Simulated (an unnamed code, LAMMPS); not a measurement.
**Cubic perovskite BaTiO3 (cubic high-temperature phase), high-frequency dielectric constant**

Reference value: 5.4 (measured, temperature not stated, no zero-point or thermal correction; as tabulated in Ghosez et al. (1997), arXiv:cond-mat/9706294).

```
level (code)                                        value  cell (Å³/atom)
--------------------------------------------  -----------  --------------
ionic model vielma2013 (shell model, LAMMPS)         3.40           12.66
LDA (unnamed code)                                  6.72 ± 0.02           12.18
PBE (unnamed code)                                  6.71 ± 0.02           12.99
PBEsol (unnamed code)                               6.73 ± 0.02           12.51
r²SCAN (unnamed code)                                (withheld)           12.74
```

**Question.** Some entries are withheld; supply them.

**Answer.** 
- r²SCAN (unnamed code), value: 6.04 ± 0.02

Differences against the reference: ionic model vielma2013 -37 %, LDA +24 %, PBE +24 %, PBEsol +25 %, r²SCAN +11.9 %.

Leaving aside ionic model vielma2013, which can be fitted to such values or carry a doubt: The best agreement in this table is that of r²SCAN (+11.9 %). Farthest off: LDA (+24 %), PBE (+24 %), PBEsol (+25 %). Of these only r²SCAN lands within 20 %. All 4 levels lie above the reference.

The measured value isn't corrected to a static lattice, so vibrations enter the comparison.  A ± on a computed value is a rough bar: the spread of its extrapolation, a floor set from checks against published values, or a statistical error. Ionic model vielma2013, LDA, PBE, PBEsol, r²SCAN: the relaxation could not lower the start's symmetry, so the cell can be a saddle point above a distorted one. Each level is taken at its own relaxed cell. Cutoffs differ between the levels. The unnamed code's density-functional and Hartree–Fock values are scalar-relativistic unless marked +SOC, with PAW data made under PBE.

Empirical potentials (ionic model vielma2013) are fitted to chosen data, which need not cover the solid at hand: agreement can be built in, and what lay outside the fit can be far off.

Differences are worked out from the printed values.
